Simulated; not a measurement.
**AlClH₄Si: a few dozen steps of dynamics**

Aim: follow AlClH₄Si for 30 steps with a Nosé-Hoover thermostat (1500 K) and see how far bonds stretch and how energy moves between motion and potential.

Program: an electronic-structure code, Gaussian basis. Level of theory: BLYP/6-31G* with D4 dispersion. These are calculated values, not measurements.

### Step 1. Structure used throughout

The geometry comes from an earlier relaxation with PBE0-D4 in a triple-zeta def2 set; it is a stationary point, not always the lowest conformer.

SMILES `[AlH2][SiH2]Cl`, 7 atoms, charge 0, spin multiplicity 1.

Atoms are counted from 1 here; the program's logs count them from 0.

Bond lengths: Al1–Si2 2.457 Å, Al1–H4 1.586 Å, Al1–H5 1.586 Å, Si2–Cl3 2.088 Å, Si2–H6 1.488 Å, Si2–H7 1.488 Å. Angles: Si2–Al1–H4 119.7°, Si2–Al1–H5 119.6°, H4–Al1–H5 120.5°, Al1–Si2–Cl3 101.6°, Al1–Si2–H6 116.7°, Al1–Si2–H7 116.7°, Cl3–Si2–H6 106.6°, Cl3–Si2–H7 106.6°, H6–Si2–H7 107.5°.

As a file:

```mol
AlClH4Si
  3D, bonds by distance, orders not assigned

  7  6  0  0  0  0  0  0  0  0999 V2000
   -1.0407    0.4135   -0.8942 Al  0  0
    0.9072   -0.1800    0.4803 Si  0  0
    0.0356   -1.3810    1.9497 Cl  0  0
   -1.4784   -0.5359   -2.0871 H   0  0
   -1.9115    1.6833   -0.5133 H   0  0
    1.5885    0.9353    1.1912 H   0  0
    1.9606   -1.0032   -0.1724 H   0  0
  1  2  8  0
  2  3  8  0
  1  4  8  0
  1  5  8  0
  2  6  8  0
  2  7  8  0
M  END
```

### Step 2. The run

File in.yaml:

```yaml
crystal:
  periodic: [false, false, false]
  atoms:
    - {symbol: Al, position_ang: [-1.040688, 0.413466, -0.894199]}
    - {symbol: Si, position_ang: [0.907193, -0.179963, 0.480298]}
    - {symbol: Cl, position_ang: [0.035596, -1.380958, 1.949724]}
    - {symbol: H, position_ang: [-1.478356, -0.535915, -2.087054]}
    - {symbol: H, position_ang: [-1.911547, 1.683265, -0.513330]}
    - {symbol: H, position_ang: [1.588458, 0.935281, 1.191222]}
    - {symbol: H, position_ang: [1.960643, -1.003176, -0.172362]}
basis:
  gaussian: {orbitals: "6-31G*"}
hamiltonian: {xc: {name: BLYP}, dispersion: d4}
md: {timestep: 1 fs, n_steps: 30, ensemble: nvt_nose_hoover, temperature: 1500, initial_velocities: maxwell_boltzmann, seed: 891}
```

Launch:

```
dft run in.yaml --threads 2 --pin off --events-out ev --progress --plain --max-ram 4352MiB
```

Standard output, shortened:

```text
Functional definition: BLYP
  name "BLYP"
  cite "Becke, Phys. Rev. A 38, 3098 (1988) doi:10.1103/PhysRevA.38.3098"
  cite "Lee, Yang & Parr, Phys. Rev. B 37, 785 (1988) doi:10.1103/PhysRevB.37.785"
[...]
817 factors; their error is unknown
[...]
mean field -27060.94457901 eV, -994.4713707117 hartree, gradient 3.6e-5 eV, S^2 0.000000; 0 other end points of the search recorded, 0 dependent functions left out
[...]
reference -27060.94494847 eV, -994.4713842888 hartree; 24, 24 occupied and 41, 41 virtual orbitals, 817 factors
md step     0: t =     0.00 fs  T =  1500.0 K  F+E_penalty+E_count = -27061.25717541 eV  E_kin = 0.969450 eV  conserved = -27060.28772542 eV  (24 SCF iters)
[...]
md step     7: t =     7.00 fs  T =   954.9 K  F+E_penalty+E_count = -27060.90225706 eV  E_kin = 0.617159 eV  conserved = -27060.28551058 eV  (25 SCF iters, 5 dispersion substeps)
[...]
md step    14: t =    14.00 fs  T =   579.4 K  F+E_penalty+E_count = -27060.65517748 eV  E_kin = 0.374436 eV  conserved = -27060.28301330 eV  (27 SCF iters, 5 dispersion substeps)
[...]
md step    21: t =    21.00 fs  T =   786.2 K  F+E_penalty+E_count = -27060.78480887 eV  E_kin = 0.508112 eV  conserved = -27060.28368365 eV  (26 SCF iters, 5 dispersion substeps)
[...]
md step    28: t =    28.00 fs  T =   815.5 K  F+E_penalty+E_count = -27060.79701544 eV  E_kin = 0.527053 eV  conserved = -27060.28471213 eV  (27 SCF iters, 5 dispersion substeps)
[...]
md step    29: t =    29.00 fs  T =   772.1 K  F+E_penalty+E_count = -27060.76700027 eV  E_kin = 0.498979 eV  conserved = -27060.28402251 eV  (27 SCF iters, 5 dispersion substeps)
[...]
md step    30: t =    30.00 fs  T =   742.7 K  F+E_penalty+E_count = -27060.74613594 eV  E_kin = 0.479983 eV  conserved = -27060.28340041 eV  (26 SCF iters, 5 dispersion substeps)
Total energy: -27060.74651178 eV, -994.4640918752 hartree
Atom 0 at    -1.109937     0.497307    -1.018366 Å, force     0.377674    -1.578547     0.017793 eV/Å
Atom 1 at     0.916895    -0.105622     0.477537 Å, force    -0.612202    -0.861291     0.812416 eV/Å
Atom 2 at     0.065018    -1.497398     2.057336 Å, force     0.419220     0.912161    -0.879163 eV/Å
Atom 3 at    -1.875906    -0.999623    -1.562791 Å, force     0.485432     1.485335     0.423232 eV/Å
Atom 4 at    -1.305286     2.019337    -1.433366 Å, force    -0.264421    -0.006624    -0.069479 eV/Å
Atom 5 at     1.910853     0.770702     1.164852 Å, force    -0.400288     0.576351     0.319147 eV/Å
Atom 6 at     1.978102    -0.931402    -0.134214 Å, force    -0.005414    -0.527385    -0.623946 eV/Å
Dipole moment:    -0.136930     0.518961    -0.564511 e Å
```

It took 33 s on 2 threads of Arm Neoverse V1, shared host.

### Step 3. The trajectory

One row in 2; energies are counted from the first frame:

```csv
time (fs),T (K),potential (meV),conserved (meV),Al1–H4 (Å)
0.0,1500,0.0,0.00,1.586
2.0,1362,91.1,1.78,1.505
4.0,1122,249.2,4.67,1.481
6.0,1004,323.4,2.67,1.530
8.0,889,397.9,2.57,1.620
10.0,732,500.9,3.71,1.704
12.0,612,579.7,4.19,1.749
14.0,579,602.0,4.71,1.744
16.0,671,543.2,4.01,1.691
18.0,810,452.0,1.62,1.606
20.0,821,447.2,2.31,1.524
22.0,769,485.4,4.96,1.493
24.0,832,444.5,2.80,1.536
26.0,877,416.4,1.82,1.625
28.0,815,460.2,3.01,1.714
30.0,743,511.0,4.32,1.767
```

Positions (Å) and forces (eV/Å) at 30.0 fs:

```xyz
7

Al   -1.110    0.497   -1.018    0.378   -1.579    0.018
Si    0.917   -0.106    0.478   -0.612   -0.861    0.812
Cl    0.065   -1.497    2.057    0.419    0.912   -0.879
H    -1.876   -1.000   -1.563    0.485    1.485    0.423
H    -1.305    2.019   -1.433   -0.264   -0.007   -0.069
H     1.911    0.771    1.165   -0.400    0.576    0.319
H     1.978   -0.931   -0.134   -0.005   -0.527   -0.624
```

### Step 4. Results

| quantity | value |
| --- | --- |
| length | 30 steps of 1.0 fs |
| temperature, first and last frame | 1500, 743 K |
| temperature, second half | mean 788 K, from 610 to 877 K |
| swing of the potential | 602 meV |
| largest change of the conserved energy | 4.96 meV |
| range of Al1–H4 | 1.481 to 1.767 Å |

**Reading.** From 1500 K at the start the temperature swings between 579 and 1500 K: with 7 atoms it has no steady value yet; starting near a minimum, about half of the kinetic energy flows into the potential. The conserved energy moves by 4.96 meV, 0.8 % of the potential's swing, so the step is short enough for this stretch. Al1–H4 swings most, by 0.29 Å; no bond breaks. A run of 30 fs gives no averages.
